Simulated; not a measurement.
We consider rock-salt BaSe, described by r²SCAN0 (plane waves, PAW).

Run with plane-wave cutoff 520 eV, 8×8×8 k mesh, Fermi–Dirac smearing 0.01 eV, scalar-relativistic PAW data made under PBE.

Equation-of-state points:

```csv
V (Å³/atom),E − E_lowest (meV/atom)
34.682,12.68
35.276,5.64
36.507,0.00
37.420,2.60
38.333,10.16
```

Q: What bulk modulus B0 and pressure derivative B′ does a third-order Birch–Murnaghan fit give?

A: V0 = 36.526 Å³/atom, B0 = 39.7 GPa, B′ = 4.4 (fit to the energies at full precision).

Measured, for comparison: equilibrium volume per atom 35.85 Å³/atom (room temperature, no zero-point or thermal correction; as tabulated in Lucero et al. (2012), arXiv:1111.4515). Computed (rounded) less measured: equilibrium volume per atom +1.9 %.

Spin–orbit coupling is not included.

Computed values are for the static lattice.
